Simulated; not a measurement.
**Property card for Cr**

Cr:
```yaml
crystal:
  lattice:
    - [2.95909, 0.00000, 0.00000]
    - [0.00000, 2.95909, 0.00000]
    - [0.00000, 0.00000, 2.95909]
  atoms:
    - { symbol: Cr, position: [0.00000, 0.00000, 0.00000] }
    - { symbol: Cr, position: [0.50000, 0.50000, 0.50000] }
```
The run is spin-polarised; directions of the spins, atom by atom: ↑ ↓.

Space group Im-3m (No. 229), bcc (W type); conventional cell a = b = c = 2.9591 Å, α = β = γ = 90.00°.

Method: r²SCAN (plane waves, PAW). The cell and atoms are relaxed at this level. Other levels are named where they apply.

### Cell and energy

Volume per atom: 12.96 Å³
Density: 6.66 g/cm³

### Electronic structure

- Electronic character = metallic (no gap)
- Density of states at the Fermi level = 0.10 states/eV per atom (mean over ±0.08 eV)

### Magnetism

- Magnetic order: antiferromagnetic
- Net moment: 0.00 μB per atom
- Absolute magnetisation: 5.39 μB per two-atom cell, so the opposed site moments are large, far above those of real chromium's weak spin-density wave; the cell and the elastic values here belong to this large-moment state

### Mechanics

- Bulk modulus (Birch–Murnaghan fit) = 108 GPa
- Pressure derivative B′ = 4.8
- Mechanical stability = stable (all eigenvalues of C positive)
- Hill bulk and shear moduli = 105 and 121 GPa
- Young's modulus = 262 GPa
- Poisson's ratio = 0.08
- Debye temperature from the elastic constants = 590 K

Measured values beside these (the calculation is for a static lattice, so differences also hold thermal and zero-point effects unless the basis says static lattice):

```tsv
quantity	measured	r²SCAN	basis and source
a (Å)	2.877	2.959	static lattice; 0 K; corrected for temperature and zero-point phonon effects; as given in H. Levämäki, M. P. J. Punkkinen, K. Kokko et al., Physical Review B (2014), arXiv:1402.3671
B₀ (GPa)	194	108	static lattice; 0 K; corrected for temperature and zero-point phonon effects; sources disagree; as given in H. Levämäki, M. P. J. Punkkinen, K. Kokko et al., Physical Review B (2014), arXiv:1402.3671
```

Symmetry was held in the r²SCAN relaxation, as lowered by the spin order. Spin order of the final state: antiferromagnetic, chosen from 3 collinear starts compared on coarse meshes (ties went to the first, and starts can fall back to one state), not a proven ground state. Textbook magnetic order: a spin-density-wave antiferromagnet. Other orbital occupations within this spin state were not tried. For itinerant 3d metals, meta-GGAs of the SCAN family and hybrids are commonly reported to give too large moments. As this level gives no gap, shear constants depend on the k-mesh and smearing (Fermi–Dirac, 0.1 eV here). Point labels and valley counts follow the cell and symmetry of the run, lower than the named group.

Potentials: the later of the program's two PAW sets.
